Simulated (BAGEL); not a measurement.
# HF/cc-pVTZ (density fitting with cc-pvqz-jkfit) run of CH4S (SMILES CS)

What is the vertical singlet–triplet gap of CH4S at HF/cc-pVTZ (density fitting with cc-pvqz-jkfit)? 

The calculation is run with BAGEL 1.2.2.

3 further runs of the same task are left out: 2 that didn't finish, 1 set aside as unsound or not needed.

**Experimental background.**

From NIST CCCBDB, for the gas: dipole moment 1.52 D.

The runs below are set against these values where they give the same quantity.

### Step 1. The system as given

CH4S has 6 atoms, charge 0, and is taken as a singlet. As SMILES, `CS`. The shape is that of a PBE0-D4/def2-TZVP optimisation.

Bond lengths: C1–S2 1.806 Å, C1–H3 1.089 Å, C1–H4 1.090 Å, C1–H5 1.089 Å, S2–H6 1.342 Å. Angles: C1–S2–H6 97.1°, S2–C1–H3 111.5°, S2–C1–H4 106.2°, S2–C1–H5 111.5°, H3–C1–H4 108.6°, H3–C1–H5 110.3°, H4–C1–H5 108.6°.

### Step 2. A single-point energy at HF/cc-pVTZ (density fitting with cc-pvqz-jkfit)

Contents of input.json:

```json
{ "bagel" : [

{
  "title" : "molecule",
  "basis" : "cc-pvtz.json",
  "df_basis" : "cc-pvqz-jkfit",
  "angstrom" : "true",
  "geometry" : [
    { "atom" : "C", "xyz" : [      -0.144730,      -0.282510,      -0.375110 ] },
    { "atom" : "S", "xyz" : [       0.565000,       0.041950,       1.253720 ] },
    { "atom" : "H", "xyz" : [      -1.183620,       0.040360,      -0.430010 ] },
    { "atom" : "H", "xyz" : [      -0.109440,      -1.363350,      -0.511920 ] },
    { "atom" : "H", "xyz" : [       0.439040,       0.186520,      -1.166170 ] },
    { "atom" : "H", "xyz" : [       0.433740,       1.377050,       1.229490 ] }
  ]
},

{ "title" : "hf" },

{ "title" : "print", "file" : "orbitals.molden", "orbitals" : "true" }

]}
```

The basis set cc-pVTZ is read from a file made from the Basis Set Exchange's data (not shown).

The run is started by

```console
$ BAGEL_NUM_THREADS=1 BAGEL input.json > input.out
```

What it wrote:

```text
* using 1 threads per process

  ===============================================================
  ===============================================================

  *** Geometry ***

  { "atom" : "C", "xyz" : [     -0.273500,     -0.533867,     -0.708855 ] },
  { "atom" : "S", "xyz" : [      1.067695,      0.079274,      2.369187 ] },
  { "atom" : "H", "xyz" : [     -2.236718,      0.076269,     -0.812601 ] },
  { "atom" : "H", "xyz" : [     -0.206812,     -2.576358,     -0.967389 ] },
  { "atom" : "H", "xyz" : [      0.829665,      0.352472,     -2.203742 ] },
  { "atom" : "H", "xyz" : [      0.819650,      2.602247,      2.323399 ] },

  Number of auxiliary basis functions:      458

  Since a DF basis is specified, we compute 2- and 3-index integrals:
    o Being stored without compression. Storage requirement is 0.053 GB

  Number of basis functions:      120
  Number of electrons      :       26

    * METHOD: MOLECULE                             0.21

  *** RHF ***

  === Nuclear Repulsion ===
    56.5351497599

      * DIIS with orbital gradients will be used.

  === RHF iteration (cc-pvtz.json) ===
      0       -437.66505447          0.01441209           0.05
      1       -437.74210947          0.00574630           0.05
      2       -437.75492317          0.00167700           0.05
      3       -437.75632736          0.00027591           0.05
      4       -437.75638630          0.00007240           0.05
      5       -437.75639129          0.00002128           0.05
      6       -437.75639168          0.00000554           0.05
      7       -437.75639171          0.00000163           0.05
      8       -437.75639171          0.00000052           0.05
      9       -437.75639171          0.00000017           0.05
     10       -437.75639171          0.00000005           0.05
     11       -437.75639171          0.00000001           0.05
     12       -437.75639171          0.00000000           0.05
    * SCF iteration converged.

    * Permanent dipole moment:
           (    0.269577,    -0.197891,     0.554914) a.u.

    * METHOD: HF                                   0.72

    * METHOD: PRINT                                0.02

  ===============================================================
```

It took 1.1 s on 1 thread of Arm Neoverse V2, shared host; peak memory 0.13 GiB.

### Step 3. The triplet at the same level

Contents of input.json:

```json
{ "bagel" : [

{
  "title" : "molecule",
  "basis" : "cc-pvtz.json",
  "df_basis" : "cc-pvqz-jkfit",
  "angstrom" : "true",
  "geometry" : [
    { "atom" : "C", "xyz" : [   -0.144730,   -0.282510,   -0.375110 ] },
    { "atom" : "S", "xyz" : [    0.565000,    0.041950,    1.253720 ] },
    { "atom" : "H", "xyz" : [   -1.183620,    0.040360,   -0.430010 ] },
    { "atom" : "H", "xyz" : [   -0.109440,   -1.363350,   -0.511920 ] },
    { "atom" : "H", "xyz" : [    0.439040,    0.186520,   -1.166170 ] },
    { "atom" : "H", "xyz" : [    0.433740,    1.377050,    1.229490 ] }
  ]
},
{ "title" : "uhf", "nopen" : 2 },
{ "title" : "print", "file" : "orbitals.molden", "orbitals" : "true" }

]}
```

The basis set cc-pVTZ is read from a file made from the Basis Set Exchange's data (not shown).

The run is started by

```console
$ BAGEL_NUM_THREADS=1 BAGEL input.json > input.out
```

What it wrote:

```text
* using 1 threads per process

  ===============================================================
  ===============================================================

  *** Geometry ***

  { "atom" : "C", "xyz" : [     -0.273500,     -0.533867,     -0.708855 ] },
  { "atom" : "S", "xyz" : [      1.067695,      0.079274,      2.369187 ] },
  { "atom" : "H", "xyz" : [     -2.236718,      0.076269,     -0.812601 ] },
  { "atom" : "H", "xyz" : [     -0.206812,     -2.576358,     -0.967389 ] },
  { "atom" : "H", "xyz" : [      0.829665,      0.352472,     -2.203742 ] },
  { "atom" : "H", "xyz" : [      0.819650,      2.602247,      2.323399 ] },

  Number of auxiliary basis functions:      458

  Since a DF basis is specified, we compute 2- and 3-index integrals:
    o Being stored without compression. Storage requirement is 0.053 GB

  Number of basis functions:      120
  Number of electrons      :       26

    * METHOD: MOLECULE                             0.21

  *** Open-shell HF ***

  === Nuclear Repulsion ===
    56.5351497599

      * DIIS with orbital gradients will be used.

  === UHF iteration (cc-pvtz.json) ===
      0       -437.42240440          0.03032298           0.09
      1       -437.52710341          0.01483823           0.10
      2       -437.55316729          0.00811251           0.10
      3       -437.56216011          0.00185473           0.10
      4       -437.56595091          0.00069400           0.10
      5       -437.56726523          0.00052040           0.10
      6       -437.56837820          0.00047927           0.10
      7       -437.56944463          0.00044651           0.10
      8       -437.57062490          0.00032907           0.10
      9       -437.57191636          0.00029160           0.10
     10       -437.57211472          0.00023171           0.10
     11       -437.57278208          0.00021008           0.10
     12       -437.57273522          0.00021409           0.10
     13       -437.57291050          0.00010686           0.10
     14       -437.57291287          0.00003625           0.10
     15       -437.57291749          0.00001792           0.10
     16       -437.57291772          0.00000742           0.10
     17       -437.57291784          0.00000113           0.10
     18       -437.57291784          0.00000069           0.10
     19       -437.57291785          0.00000037           0.10
     20       -437.57291785          0.00000020           0.10
     21       -437.57291785          0.00000011           0.10
     22       -437.57291785          0.00000006           0.10
     23       -437.57291785          0.00000004           0.10
     24       -437.57291785          0.00000003           0.10
     25       -437.57291785          0.00000002           0.10
     26       -437.57291785          0.00000001           0.10
    * SCF iteration converged.

    * S^2 (UHF) is 2.0252

    * Permanent dipole moment:
           (    0.162854,     0.407928,     0.439969) a.u.

    * METHOD: UHF                                  2.74

    * METHOD: PRINT                                0.02

  ===============================================================
```

Run time: 3.3 s. Hardware: 1 thread of Arm Neoverse V2, shared host; peak memory 0.13 GiB.

### Step 4. Outcome

Level: HF/cc-pVTZ (density fitting with cc-pvqz-jkfit).

| quantity | value |
| --- | --- |
| singlet: total energy | -437.75639 Eh |
| singlet: dipole moment | 1.65 D |
| singlet: HOMO energy | -9.68 eV |
| singlet: LUMO energy | 3.39 eV |
| singlet: HOMO–LUMO gap | 13.08 eV |
| triplet: total energy | -437.57292 Eh |
| triplet: dipole moment | 1.58 D |
| triplet: ⟨S²⟩ | 2.025 |
| vertical energy of the triplet above the singlet | 4.993 eV |

**Reading.** At this shape the triplet lies 4.99 eV (115 kcal/mol) above the singlet. At HF/cc-pVTZ: Experiment gives 1.52 D for the dipole moment (NIST CCCBDB), so the computed value is 0.13 D (8 %) too high.
